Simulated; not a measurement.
With r²SCAN (plane waves, PAW), NiSb in the NiAs type structure (P6_3/mmc) relaxes to a = 3.930 Å, c = 5.124 Å. Its formation energy from the elements is -0.26 eV/atom, with no fitted shifts.

Electronic character: metallic (no gap). Gap from r²SCAN with spin–orbit coupling: none (metallic). The magnetic state found is non-magnetic (starting moments vanished).

An equation-of-state fit gives a bulk modulus of 125 GPa. The relaxed-ion elastic constants in GPa are C11 = 196, C12 = 99.8, C13 = 82.4, C33 = 194, C44 = 67.8. The elastic constants imply a Debye temperature near 331 K. The highest mode at Γ lies at 257 cm^-1. Bader charges are Ni -0.20, Sb +0.20 e.

Measured, for comparison: ΔH_f (eV/atom) -0.34 [room temperature; 298 K; sources disagree; as given in Yubo Zhang, Daniil A. Kitchaev, Julia Yang et al., npj Computational Materials (2018), doi:10.1038/s41524-018-0065-z] against -0.26. The calculation is for a static lattice.

The cell was relaxed with r²SCAN under the symmetry of its start; of distortions, only those at the zone centre were tested. The workflow began spin-polarised and lost its moments. As this level gives no gap, shear constants depend on the k-mesh and smearing (Fermi–Dirac, 0.1 eV here). As this level gives no gap, phonon frequencies hold no LO–TO term and depend on the k-mesh and smearing (Fermi–Dirac, 0.1 eV here). The elemental references are ferromagnetic fcc Ni and rhombohedral (A7) Sb, the standard phases, computed at this level. Scalar-relativistic: spin–orbit coupling is off unless named, which matters more the heavier the elements.

Potentials: the later of the program's two PAW sets.
